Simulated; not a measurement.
**NClO2: a spread of methods and bases**

Aim: run NClO2 under a spread of inputs, and see what each costs and gives.

The runs use an electronic-structure code, Gaussian basis; the settings change from run to run.

## (1) The molecule

The structure was relaxed beforehand with PBE0-D4 in a triple-zeta def2 set.

SMILES `O=[N+]([O-])Cl`, 4 atoms, charge 0, spin multiplicity 1.

Atoms are counted from 1 here; the program's logs count them from 0.

Bond lengths: O1–N2 1.180 Å, N2–O3 1.180 Å, N2–Cl4 1.847 Å. Angles: O1–N2–O3 132.2°, O1–N2–Cl4 113.9°, O3–N2–Cl4 113.9°.

## (2) wB97X-V/cc-pVDZ

This run has finite nuclei, high accuracy.

Input file in.yaml:

```yaml
crystal:
  periodic: [false, false, false]
  atoms:
    - {symbol: O, position_ang: [-0.323098, -0.902863, -0.857348]}
    - {symbol: N, position_ang: [-0.179378, 0.015987, -0.131439]}
    - {symbol: O, position_ang: [-0.804348, 1.003316, 0.031267]}
    - {symbol: Cl, position_ang: [1.306824, -0.116439, 0.957531]}
basis:
  gaussian: {orbitals: cc-pVDZ, nuclear_model: gaussian}
hamiltonian: {xc: {name: wB97X-V}}
accuracy: high
output: {forces: true}
```

The run is started by

```console
dft run in.yaml --threads 2 --pin off --events-out ev --progress --plain --max-ram 32768MiB --backend cpu
```

The log of the run (excerpt; [...] marks lines left out):

```text
Functional definition: wB97X-V
  name "wB97X-V"
  cite "Mardirossian & Head-Gordon, Phys. Chem. Chem. Phys. 16, 9904 (2014) doi:10.1039/C3CP54374A"
  cite "Becke, J. Chem. Phys. 107, 8554 (1997) doi:10.1063/1.475007"
  cite "Vydrov & Van Voorhis, J. Chem. Phys. 133, 244103 (2010) doi:10.1063/1.3521275"
[...]
      + integral(e_c_pw_opposite_spin*poly(b97_u_opposite, cos0, cos1)) + vv10(b, c)
1283 factors; integrals over basis functions are off by at most 3.7e-9 eV
219 factors; integrals over basis functions are off by at most 1.9e-9 eV
[...]
mean field -18099.59116953 eV, -665.1477071368 hartree, gradient 1.8e-8 eV, S^2 0.000000; 0 other end points of the search recorded, 0 dependent functions left out
[...]
reference -18099.59116946 eV, -665.1477071341 hartree; 20, 20 occupied and 40, 40 virtual orbitals, 1283 factors
Total energy: -18099.59116946 eV, -665.1477071341 hartree
Atom 0 at    -0.323098    -0.902863    -0.857348 Å, force    -0.035300    -0.497665    -0.359597 eV/Å
Atom 1 at    -0.179378     0.015987    -0.131439 Å, force     0.129248    -0.011623     0.094931 eV/Å
Atom 2 at    -0.804348     1.003316     0.031267 Å, force    -0.294020     0.527092     0.118119 eV/Å
Atom 3 at     1.306824    -0.116439     0.957531 Å, force     0.200073    -0.017804     0.146547 eV/Å
Dipole moment:     0.054143    -0.004822     0.039667 e Å
```

Wall time 11 s (2 threads of AMD EPYC 7R13, shared host).

Largest force 0.615 eV/Å, dipole 0.32 D.

## (3) PBE0/def2-TZVPP

Options: D3(BJ) with three-body dispersion.

in.yaml: that of step 2 with these lines changed.

```diff
@@ -8,5 +8,4 @@
 basis:
-  gaussian: {orbitals: cc-pVDZ, nuclear_model: gaussian}
-hamiltonian: {xc: {name: wB97X-V}}
-accuracy: high
+  gaussian: {orbitals: def2-TZVPP}
+hamiltonian: {xc: {name: PBE0}, dispersion: d3bjatm}
 output: {forces: true}
```

Launched as before.

The log of the run (excerpt; [...] marks lines left out):

```text
Functional definition: PBE0
  name "PBE0"
  cite "Adamo & Barone, J. Chem. Phys. 110, 6158 (1999) doi:10.1063/1.478522"
  cite "Perdew, Burke & Ernzerhof, Phys. Rev. Lett. 77, 3865 (1996) doi:10.1103/PhysRevLett.77.3865"
  parent pbe
[...]
782 factors; their error is unknown
[...]
mean field -18095.85498710 eV, -665.0104049647 hartree, gradient 5.2e-5 eV, S^2 0.000000; 0 other end points of the search recorded, 0 dependent functions left out
[...]
reference -18095.85500511 eV, -665.0104056268 hartree; 20, 20 occupied and 115, 115 virtual orbitals, 782 factors
Total energy: -18095.90859942 eV, -665.0123751814 hartree
Atom 0 at    -0.323098    -0.902863    -0.857348 Å, force    -0.000334    -0.000003    -0.000394 eV/Å
Atom 1 at    -0.179378     0.015987    -0.131439 Å, force     0.000382    -0.000148     0.000525 eV/Å
Atom 2 at    -0.804348     1.003316     0.031267 Å, force    -0.000375     0.000157    -0.000319 eV/Å
Atom 3 at     1.306824    -0.116439     0.957531 Å, force     0.000326    -0.000006     0.000189 eV/Å
Dipole moment:     0.073507    -0.006548     0.053856 e Å
```

Wall time 2 s (2 threads of AMD EPYC 7R13, shared host).

Largest force 0.001 eV/Å, dipole 0.44 D.

## (4) RPBE/aug-cc-pVTZ

This run has a point charge of 1.00 e beside it, D3(BJ) dispersion.

in.yaml: that of step 3 with these lines changed.

```diff
@@ -8,4 +8,4 @@
 basis:
-  gaussian: {orbitals: def2-TZVPP}
-hamiltonian: {xc: {name: PBE0}, dispersion: d3bjatm}
+  gaussian: {orbitals: aug-cc-pVTZ, point_charges: [{charge: 1.00, position_ang: [4.997, 0.975, 0.118]}]}
+hamiltonian: {xc: {name: RPBE}, dispersion: d3bj}
 output: {forces: true}
```

Launched as before.

The log of the run (excerpt; [...] marks lines left out):

```text
Functional definition: RPBE
  name "RPBE"
  cite "Hammer, Hansen & Nørskov, Phys. Rev. B 59, 7413 (1999) doi:10.1103/PhysRevB.59.7413"
  cite "Perdew, Burke & Ernzerhof, Phys. Rev. Lett. 77, 3865 (1996) doi:10.1103/PhysRevLett.77.3865"
[...]
987 factors; their error is unknown
[...]
mean field -18105.14768633 eV, -665.3519053627 hartree, gradient 3.8e-5 eV, S^2 0.000000; 0 other end points of the search recorded, 0 dependent functions left out
[...]
reference -18105.14774043 eV, -665.3519073509 hartree; 20, 20 occupied and 168, 168 virtual orbitals, 987 factors
Total energy: -18105.53226729 eV, -665.3660384523 hartree
Atom 0 at    -0.323098    -0.902863    -0.857348 Å, force     0.072205    -1.505782    -0.915620 eV/Å
Atom 1 at    -0.179378     0.015987    -0.131439 Å, force    -0.729766     0.117452    -0.604574 eV/Å
Atom 2 at    -0.804348     1.003316     0.031267 Å, force    -0.681885     1.516539     0.506327 eV/Å
Atom 3 at     1.306824    -0.116439     0.957531 Å, force     1.454873    -0.095413     0.994845 eV/Å
Dipole moment:    -0.281060    -0.038994    -0.041308 e Å
```

Wall time 2.1 s (2 threads of AMD EPYC 7R13, shared host).

Largest force 1.765 eV/Å, dipole 1.38 D.

## (5) PBE/6-31++G**

Set apart from the defaults: D3(BJ) with three-body dispersion.

in.yaml: that of step 4 with these lines changed.

```diff
@@ -8,4 +8,4 @@
 basis:
-  gaussian: {orbitals: aug-cc-pVTZ, point_charges: [{charge: 1.00, position_ang: [4.997, 0.975, 0.118]}]}
-hamiltonian: {xc: {name: RPBE}, dispersion: d3bj}
+  gaussian: {orbitals: "6-31++G**"}
+hamiltonian: {xc: {name: PBE}, dispersion: d3bjatm}
 output: {forces: true}
```

The command is unchanged.

The log of the run (excerpt; [...] marks lines left out):

```text
Functional definition: PBE
  name "PBE"
  cite "Perdew, Burke & Ernzerhof, Phys. Rev. Lett. 77, 3865 (1996) doi:10.1103/PhysRevLett.77.3865"
  parent pbe
[...]
746 factors; their error is unknown
[...]
mean field -18092.68670988 eV, -664.8939729244 hartree, gradient 7.2e-6 eV, S^2 0.000000; 0 other end points of the search recorded, 0 dependent functions left out
[...]
reference -18092.68675940 eV, -664.8939747443 hartree; 20, 20 occupied and 60, 60 virtual orbitals, 746 factors
Total energy: -18092.75017760 eV, -664.8963053204 hartree
Atom 0 at    -0.323098    -0.902863    -0.857348 Å, force    -0.297014    -2.071686    -1.615391 eV/Å
Atom 1 at    -0.179378     0.015987    -0.131439 Å, force     0.733908    -0.065474     0.537919 eV/Å
Atom 2 at    -0.804348     1.003316     0.031267 Å, force    -1.380851     2.221249     0.385866 eV/Å
Atom 3 at     1.306824    -0.116439     0.957531 Å, force     0.943957    -0.084088     0.691606 eV/Å
Dipole moment:     0.025619    -0.002282     0.018769 e Å
```

Wall time 0.91 s (2 threads of AMD EPYC 7R13, shared host).

Largest force 2.644 eV/Å, dipole 0.15 D.

## (6) rPW86-PBE/pcseg-2

Set apart from the defaults: a point charge of -1.00 e beside it.

in.yaml: that of step 5 with these lines changed.

```diff
@@ -8,4 +8,3 @@
 basis:
-  gaussian: {orbitals: "6-31++G**"}
-hamiltonian: {xc: {name: PBE}, dispersion: d3bjatm}
-output: {forces: true}
+  gaussian: {orbitals: pcseg-2, point_charges: [{charge: -1.00, position_ang: [6.026, 0.644, 0.277]}]}
+hamiltonian: {xc: {name: rPW86-PBE}}
```

Same command.

The log of the run:

```text
Functional definition: rPW86-PBE
  name "rPW86-PBE"
  cite "Murray, Lee & Langreth, J. Chem. Theory Comput. 5, 2754 (2009) doi:10.1021/ct900365q"
  cite "Perdew, Burke & Ernzerhof, Phys. Rev. Lett. 77, 3865 (1996) doi:10.1103/PhysRevLett.77.3865"
  parent pbe
  exchange = rpw86_x
  correlation = pbe_c
730 factors; their error is unknown
mean field evaluation 1: about -18120.5249 eV, gradient 6.3e1 eV
mean field evaluation 2: about -18079.0373 eV, gradient 1.5e2 eV
mean field evaluation 4: about -18126.7649 eV, gradient 1.6e1 eV
mean field evaluation 8: about -18127.2592 eV, gradient 9.9e-2 eV
mean field evaluation 16: about -18127.2258 eV, gradient 8.4e-5 eV
mean field -18127.22576980 eV, -666.1632599652 hartree, gradient 8.4e-5 eV, S^2 0.000000; 0 other end points of the search recorded, 0 dependent functions left out
reference -18127.22584259 eV, -666.1632626400 hartree; 20, 20 occupied and 104, 104 virtual orbitals, 730 factors
Total energy: -18127.22584259 eV, -666.1632626400 hartree
```

Wall time 2.4 s (2 threads of AMD EPYC 7R13, shared host).

## (7) PBE/aug-pcseg-2

Set apart from the defaults: charge +1, multiplicity 2, restricted open-shell orbitals, coordinates scaled by 1.05, density fitting with cc-pVTZ-jkfit, a point charge of 2.00 e beside it, the search for lower states set to off.

Input file in.yaml:

```yaml
crystal:
  periodic: [false, false, false]
  atoms:
    - {symbol: O, position_ang: [-0.339253, -0.948007, -0.900216]}
    - {symbol: N, position_ang: [-0.188347, 0.016786, -0.138011]}
    - {symbol: O, position_ang: [-0.844566, 1.053482, 0.032830]}
    - {symbol: Cl, position_ang: [1.372165, -0.122261, 1.005407]}
basis:
  gaussian: {orbitals: aug-pcseg-2, fitting: {mean_field: cc-pVTZ-jkfit}, point_charges: [{charge: 2.00, position_ang: [4.008, -0.178, -0.900]}]}
total_charge: 1
magnetization: {spin_polarized: false, initial_magnetization: 1}
hamiltonian: {xc: {name: PBE}}
scf: {lower_state_search: off}
output: {forces: true}
```

The command is unchanged.

The log of the run (excerpt; [...] marks lines left out):

```text
Functional definition: PBE
  name "PBE"
  cite "Perdew, Burke & Ernzerhof, Phys. Rev. Lett. 77, 3865 (1996) doi:10.1103/PhysRevLett.77.3865"
  parent pbe
[...]
358 factors; integrals over basis functions are off by at most 9.4e-1 eV
[...]
mean field -18077.98050124 eV, -664.3535297253 hartree, gradient 3.1e-7 eV, S^2 0.750000; 0 other end points of the search recorded, 0 dependent functions left out
[...]
reference -18077.98057291 eV, -664.3535323591 hartree; 20, 19 occupied and 168, 169 virtual orbitals, 358 factors
Total energy: -18077.98057291 eV, -664.3535323591 hartree
Atom 0 at    -0.339253    -0.948007    -0.900216 Å, force     0.237091     2.309303     2.022927 eV/Å
Atom 1 at    -0.188347     0.016786    -0.138011 Å, force    -2.515687     0.495005    -1.647326 eV/Å
Atom 2 at    -0.844566     1.053482     0.032830 Å, force     1.727661    -2.766071    -0.353697 eV/Å
Atom 3 at     1.372165    -0.122261     1.005407 Å, force     0.498234    -0.066988    -0.306947 eV/Å
Dipole moment:    -0.860348     0.071319     0.151413 e Å
Checks for a lower state left out: stability, starts, cluster_reference, orbital_swaps, neighbouring_geometries, increment
```

Wall time 1.9 s (2 threads of AMD EPYC 7R13, shared host).

Largest force 3.280 eV/Å.

## (8) wB97X/x2c-TZVPPall

Options: charge -1, multiplicity 2, atoms shaken by 0.08 Å, high accuracy, the search for lower states set to full.

Input file in.yaml:

```yaml
crystal:
  periodic: [false, false, false]
  atoms:
    - {symbol: O, position_ang: [-0.234649, -0.749405, -0.845663]}
    - {symbol: N, position_ang: [-0.220810, -0.008280, -0.132034]}
    - {symbol: O, position_ang: [-0.832100, 1.105835, 0.009900]}
    - {symbol: Cl, position_ang: [1.478724, -0.286318, 1.034922]}
basis:
  gaussian: {orbitals: x2c-TZVPPall}
total_charge: -1
magnetization: {spin_polarized: true, initial_magnetization: 1}
hamiltonian: {xc: {name: wB97X}}
accuracy: high
scf: {lower_state_search: full}
output: {forces: true}
```

Launched as before.

The log of the run (excerpt; [...] marks lines left out):

```text
Functional definition: wB97X
  name "wB97X"
  cite "Chai & Head-Gordon, J. Chem. Phys. 128, 084106 (2008) doi:10.1063/1.2834918"
  cite "Becke, J. Chem. Phys. 107, 8554 (1997) doi:10.1063/1.475007"
[...]
  # The coefficients of nought are those of the uniform gas.
[...]
      + exact_x_lr(omega)
[...]
      + integral(e_c_pw_opposite_spin*poly(b97_u_opposite, 1, cos1, cos2, cos3, cos4))
2141 factors; integrals over basis functions are off by at most 3.8e-9 eV
270 factors; integrals over basis functions are off by at most 1.5e-9 eV
[...]
mean field -18146.50347764 eV, -666.8717026614 hartree, gradient 8.8e-8 eV, S^2 0.756603; 6 other end points of the search recorded, 0 dependent functions left out
[...]
reference -18146.50347589 eV, -666.8717025971 hartree; 21, 20 occupied and 114, 115 virtual orbitals, 2141 factors
Total energy: -18146.50347589 eV, -666.8717025971 hartree
Relativity: scalar
Atom 0 at    -0.234649    -0.749405    -0.845663 Å, force    -1.576467   -15.342700   -17.153808 eV/Å
Atom 1 at    -0.220810    -0.008280    -0.132034 Å, force    -1.573461    16.891351    16.642998 eV/Å
Atom 2 at    -0.832100     1.105835     0.009900 Å, force     0.223781    -1.308518    -1.499867 eV/Å
Atom 3 at     1.478724    -0.286318     1.034922 Å, force     2.926147    -0.240133     2.010677 eV/Å
Dipole moment:    -0.274054    -0.239506    -0.367765 e Å
```

Wall time 2.2 min (2 threads of AMD EPYC 7R13, shared host); peak memory 0.99 GiB.

Largest force 23.765 eV/Å, ⟨S²⟩ 0.757.

## (9) revPBE/cc-pVTZ-DK

This run has the search for lower states set to full.

Input file in.yaml:

```yaml
crystal:
  periodic: [false, false, false]
  atoms:
    - {symbol: O, position_ang: [-0.323098, -0.902863, -0.857348]}
    - {symbol: N, position_ang: [-0.179378, 0.015987, -0.131439]}
    - {symbol: O, position_ang: [-0.804348, 1.003316, 0.031267]}
    - {symbol: Cl, position_ang: [1.306824, -0.116439, 0.957531]}
basis:
  gaussian: {orbitals: cc-pVTZ-DK}
hamiltonian: {xc: {name: revPBE}}
scf: {lower_state_search: full}
output: {forces: true}
```

The command is unchanged.

The log of the run (excerpt; [...] marks lines left out):

```text
Functional definition: revPBE
  name "revPBE"
  cite "Zhang & Yang, Phys. Rev. Lett. 80, 890 (1998) doi:10.1103/PhysRevLett.80.890"
  cite "Perdew, Burke & Ernzerhof, Phys. Rev. Lett. 77, 3865 (1996) doi:10.1103/PhysRevLett.77.3865"
[...]
790 factors; their error is unknown
[...]
mean field -18144.92327464 eV, -666.8136312723 hartree, gradient 6.1e-5 eV, S^2 0.000000; 0 other end points of the search recorded, 0 dependent functions left out
[...]
reference -18144.92330261 eV, -666.8136323000 hartree; 20, 20 occupied and 104, 104 virtual orbitals, 790 factors
Total energy: -18144.92330261 eV, -666.8136323000 hartree
Relativity: scalar
Atom 0 at    -0.323098    -0.902863    -0.857348 Å, force    -0.194707    -1.585433    -1.210451 eV/Å
Atom 1 at    -0.179378     0.015987    -0.131439 Å, force     0.198444    -0.017771     0.145593 eV/Å
Atom 2 at    -0.804348     1.003316     0.031267 Å, force    -1.022658     1.693972     0.318324 eV/Å
Atom 3 at     1.306824    -0.116439     0.957531 Å, force     1.018922    -0.090768     0.746534 eV/Å
Dipole moment:     0.010511    -0.000935     0.007699 e Å
```

Wall time 1.5 s (2 threads of AMD EPYC 7R13, shared host).

Largest force 2.004 eV/Å, dipole 0.06 D.

## (10) BCCD(T)/cc-pVTZ-DK

Set apart from the defaults: charge +1, multiplicity 2, coordinates scaled by 1.12, correlated electrons set to outside_noble_gas.

Input file in.yaml:

```yaml
crystal:
  periodic: [false, false, false]
  atoms:
    - {symbol: O, position_ang: [-0.361870, -1.011207, -0.960230]}
    - {symbol: N, position_ang: [-0.200903, 0.017905, -0.147212]}
    - {symbol: O, position_ang: [-0.900870, 1.123714, 0.035019]}
    - {symbol: Cl, position_ang: [1.463643, -0.130412, 1.072434]}
basis:
  gaussian: {orbitals: cc-pVTZ-DK}
total_charge: 1
magnetization: {spin_polarized: true, initial_magnetization: 1}
hamiltonian: {xc: {name: HF}}
correlation: {method: bccd_t, electrons: outside_noble_gas}
```

The run is started by

```console
dft run in.yaml --threads 2 --pin off --events-out ev --progress --plain --max-ram 32768MiB --backend cuda --devices 0, --max-vram 18GiB
```

The log of the run (excerpt; [...] marks lines left out):

```text
Functional definition: HF
  name "HF"
  cite "Fock, Z. Phys. 61, 126 (1930) doi:10.1007/BF01340294"
  parent pbe
[...]
763 factors; integrals over basis functions are off by at most 5.9e-4 eV
[...]
mean field -18087.58210491 eV, -664.7063821521 hartree, gradient 2.3e-6 eV, S^2 1.661320; 49 other end points of the search recorded, 0 dependent functions left out
determinant -18087.58210491 eV, -664.7063821521 hartree, with singles and doubles -18109.31616741 eV, -665.5050942170 hartree
determinant -18087.18120708 eV, -664.6916494286 hartree, with singles and doubles -18109.41977313 eV, -665.5089016569 hartree
determinant -18087.05718188 eV, -664.6870915863 hartree, with singles and doubles -18108.11855431 eV, -665.4610827474 hartree
determinant -18087.05204767 eV, -664.6869029076 hartree, with singles and doubles -18107.94119637 eV, -665.4545649634 hartree
[...]
determinant -18084.67312152 eV, -664.5994789842 hartree, with singles and doubles -18109.12180949 eV, -665.4979516953 hartree
determinant -18084.57944788 eV, -664.5960365415 hartree, with singles and doubles -18109.05863361 eV, -665.4956300245 hartree
8 core orbitals not correlated: weight in the atoms' cores, before any rotation towards them, 1.000 or more for the frozen orbitals, at most 0.000 for the correlated occupied ones
reference -18085.01039308 eV, -664.6118734853 hartree; 12, 11 occupied and 104, 105 virtual orbitals, 763 factors
second order -25.27856825 eV of doubles, -0.00000000 eV of singles
cycle   1  -24.04093624 eV  change    4.3e-1 eV  update   6.1e-2
[...]
cycle  18  -24.28872676 eV  change    1.1e-5 eV  update   2.4e-5
perturbative correction -2.08861560 eV, -0.0767552076 hartree
WARN: the results are in doubt because among natural orbitals full CI differs from the method by -0.146 eV
Total energy: -18111.38773544 eV, -665.5812229379 hartree
Relativity: scalar
In doubt: among natural orbitals full CI differs from the method by -0.146 eV
```

It took 79 s on 1 × H100 (card shared with other runs) with 2 threads of AMD EPYC 7R13, shared host; peak host memory 1.4 GiB.

⟨S²⟩ 0.784. The log holds a warning on this run.

## (11) All runs side by side

```
             level  charge  multiplicity               geometry  functions  energy (eV)     time
   wB97X-V/cc-pVDZ       0             1                relaxed         60   -18099.591     11 s
   PBE0/def2-TZVPP       0             1                relaxed        135   -18095.909      2 s
  RPBE/aug-cc-pVTZ       0             1  relaxed, point charge        188   -18105.532    2.1 s
     PBE/6-31++G**       0             1                relaxed         80   -18092.750   0.91 s
 rPW86-PBE/pcseg-2       0             1  relaxed, point charge        124   -18127.226    2.4 s
   PBE/aug-pcseg-2       1             2   scaled, point charge        188   -18077.981    1.9 s
wB97X/x2c-TZVPPall      -1             2                 shaken        135   -18146.503  2.2 min
 revPBE/cc-pVTZ-DK       0             1                relaxed        124   -18144.923    1.5 s
BCCD(T)/cc-pVTZ-DK       1             2                 scaled        124   -18111.388     79 s
```

## (12) Outcome

| quantity | value |
| --- | --- |
| runs | 9 |
| quickest | PBE/6-31++G**, 0.91 s |
| slowest | wB97X/x2c-TZVPPall, 2.2 min |
| spread of total energies, same state and geometry | 52.2 eV |
| dipole, same state and geometry | 0.06 to 0.44 D |

wB97X/x2c-TZVPPall took 147 times as long as PBE/6-31++G**. The jobs differ in tasks and options as well as level. Total energies at one charge and spin differ by 52 eV between levels, so only differences within one level mean anything. Some of these runs are scalar-relativistic and others not, which shifts the totals of all-electron atoms past neon by eV; core potentials, where a basis has them, take the core out of the total altogether. At the PBE0-D4/def2-TZVP geometry and in the same state, runs without warnings or point charges leave forces up to 2.64 eV/Å (PBE/6-31++G**).
